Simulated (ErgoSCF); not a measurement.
# H2S (hydrogen sulfide) at 6 levels

Wanted: a comparison of 6 runs (HF/3-21G, HF/cc-pVDZ, HF/def2-SVP, B3LYP/6-31G*, PBE0/def2-SVP, B3LYP/pcseg-2) of H2S (hydrogen sulfide). 

The results are computed with ErgoSCF 3.8.

2 further runs of the same task are left out: 1 that didn't finish, 1 set aside as unsound or not needed.

**Experimental background.**

For the gas, Raman spectroscopy puts the symmetric stretch ν₁ at 2602 cm⁻¹ at room temperature, in a natural fluid inclusion that also holds CH₄, CO₂ and N₂ [3]. Infrared absorption of H₂S diluted in SF₆ has its characteristic peak at 2625 cm⁻¹ [2]. The first is assigned to ν₁ but lies roughly 10 cm⁻¹ below the value of the isolated molecule, as expected for a dense gas mixture. The second is a maximum within the rotational structure, not a band origin, and does not separate the symmetric from the antisymmetric stretch.

In ice at 10 K, H₂S formed from SO₂ and H atoms absorbs at 2559 cm⁻¹ [1]. A small band at 1860 cm⁻¹ in the deuterium experiment is assigned to the D–S stretch of solid D₂S [1]. Both belong to molecules with neighbours, which lower the stretching frequency, so the gas values suit a free-molecule calculation better. Harmonic S–H frequencies should be expected roughly 4% above the measured fundamentals.

Photofragment excitation of jet-cooled H₂S in argon gives a single rovibronic line, 0₀₀–1₁₀ (upper–lower), at 71877.7 cm⁻¹, and a feature dominated by 1₁₀–0₀₀ at 71916.5 cm⁻¹ [4]. The rotationless band origin lies between them. These lines test energy differences between specific levels, not a vertical excitation energy.

Sources

[1] "Chemical pathways of SO2 with hydrogen atoms on interstellar ice analogues" (2024, arXiv:2411.09129)
[2] "Electrochemical and Infrared Absorption Spectroscopy Detection of SF6 Decomposition Products" (2017, doi:10.3390/s17112627)
[3] "Phase transitions in natural C-O-H-N-S fluid inclusions - implications for gas mixtures and the behavior of solid H2S at low temperatures" (2021, doi:10.1038/s41467-021-27269-6)
[4] "Rotational and nuclear-spin level dependent photodissociation dynamics of H2S" (2021, doi:10.1038/s41467-021-24782-6)

This is context; the session makes no direct comparison.

### Step 1. Starting point

H2S has 3 atoms, charge 0, and is taken as a singlet. SMILES: `S`. The coordinates come from a PBE0-D4/def2-TZVP relaxation.

Bond lengths: S1–H2 1.341 Å, S1–H3 1.341 Å. Angles: H2–S1–H3 92.3°.

### Step 2. The energy at HF/3-21G (run 1)

input.ego reads:

```
set_nthreads(1)
molecule_inline Angstrom
S        0.495500      -0.280600       0.243900
H        0.097900       0.997700       0.162400
H       -0.593400      -0.717100      -0.406300
EOF
tmpdir = "."
basis = "3-21G"
scf.max_number_of_iterations = 120
scf.output_mulliken_pop = 1
scf.use_diagonalization = 1
run "HF"
```

The basis set 3-21G is read from a file made from the Basis Set Exchange's data (not shown).

Launch:

```console
$ ergo < input.ego
```

Log:

```text
[...]
INSC SCF_general constructor, number of basis functions: 17
[...]
INSC Energy   1 =       -280.86473716107
[...]
INDE E_LUMO =          0.17986187497
[...]
INSC Energy  10 =       -396.70414415580  ( diff     -0.000000000019156 )
[...]
RESC CONVERGED after  10 iterations.
RESC FINAL ENERGY:       -396.70414415580
[...]
INSC SCF: dipole_moment_x [atomic units] =      -0.56905524
INSC SCF: dipole_moment_y [atomic units] =       0.32229663
INSC SCF: dipole_moment_z [atomic units] =      -0.28010149
[...]
```

It took 0.72 s on 1 thread of Arm Neoverse N1, shared host; peak memory 0.26 GiB.

### Step 3. A single-point energy at HF/cc-pVDZ (run 2)

run.inp reads:

```
set_nthreads(1)
molecule_inline
S    0.93635929  -0.53025715   0.46090420
H    0.18500419   1.88537975   0.30689152
H   -1.12136348  -1.35512260  -0.76779572
EOF
scf.use_diagonalization = 1
basis = "cc-pVDZ"
scf.output_mulliken_pop = 1
scf.max_number_of_iterations = 120
tmpdir = "."
run "HF"
```

The basis set cc-pVDZ is read from a file made from the Basis Set Exchange's data (not shown).

Launch:

```console
$ ergo < run.inp
```

Log:

```text
[...]
INSC SCF_general constructor, number of basis functions: 28
[...]
INSC Energy   1 =       -187.29721380600
[...]
INDE E_LUMO =          0.16091193369
[...]
INSC Energy  12 =       -398.69457719189  ( diff     -0.000000000001876 )
[...]
RESC CONVERGED after  12 iterations.
RESC FINAL ENERGY:       -398.69457719189
[...]
INSC SCF: dipole_moment_x [atomic units] =      -0.40870180
INSC SCF: dipole_moment_y [atomic units] =       0.23147252
INSC SCF: dipole_moment_z [atomic units] =      -0.20117249
[...]
```

It took 4.5 s on 1 thread of Arm Neoverse N1, shared host; peak memory 0.26 GiB.

Runs 3 to 5 aren't shown in full; the table further down has their settings and results.

### Step 4. A single-point energy at B3LYP/pcseg-2 (run 6)

input.ego reads:

```
set_nthreads("env")
molecule_inline
S  0.93635929 -0.53025715 0.46090420
H  0.18500419 1.88537975 0.30689152
H  -1.12136348 -1.35512260 -0.76779572
EOF
XC.angint = 41
XC.sparse_mode = 0
scf.use_diagonalization = 1
tmpdir = "."
basis = "pcseg-2"
scf.max_number_of_iterations = 120
scf.output_mulliken_pop = 1
XC.radint = 1e-11
run "B3LYP-G"
```

The basis set pcseg-2 is read from a file made from the Basis Set Exchange's data (not shown).

Launch:

```console
$ ergo input.ego
```

Log:

```text
[...]
INDF Weighted mixed functional:
[...]
INSC Energy   1 =       -120.54864098244
[...]
INDE E_LUMO =          0.00245563999
[...]
INSC Energy  12 =       -399.43526808997  ( diff     -0.000000000007446 )
[...]
RESC CONVERGED after  12 iterations.
RESC FINAL ENERGY:       -399.43526808997
[...]
INSC SCF: dipole_moment_x [atomic units] =      -0.37078956
INSC SCF: dipole_moment_y [atomic units] =       0.20999783
INSC SCF: dipole_moment_z [atomic units] =      -0.18251150
[...]
```

Wall time 19 s (1 thread of Arm Neoverse N1, shared host); peak memory 0.26 GiB.

### Step 5. Overview of the runs

```
run                               level  integration grid  radint  energy (Eh)  dipole moment (D)  wall time
  1                            HF/3-21G                 –       –  -396.704144               1.81     0.72 s
  2                          HF/cc-pVDZ                 –       –  -398.694577               1.30      4.5 s
  3                         HF/def2-SVP                 –       –  -398.567032               1.33      1.6 s
  4  B3LYP/6-31G* (spherical functions)             Turbo   1e-11  -399.382406               1.43      2.5 s
  5                       PBE0/def2-SVP             Turbo   1e-11  -399.120237               1.35      2.7 s
  6                       B3LYP/pcseg-2             Turbo   1e-11  -399.435268               1.18       19 s
```

### Step 6. Summary of results

```
            quantity          value
 run 6: total energy  -399.43527 Eh
run 6: dipole moment         1.18 D
```

**Reading.** The dipole moment (its size) runs from 1.18 D (B3LYP/pcseg-2) to 1.81 D (HF/3-21G). The two ends differ in method and basis. Totals of different functionals can't be ranked against each other. All runs together took 31 s, the longest 19 s.
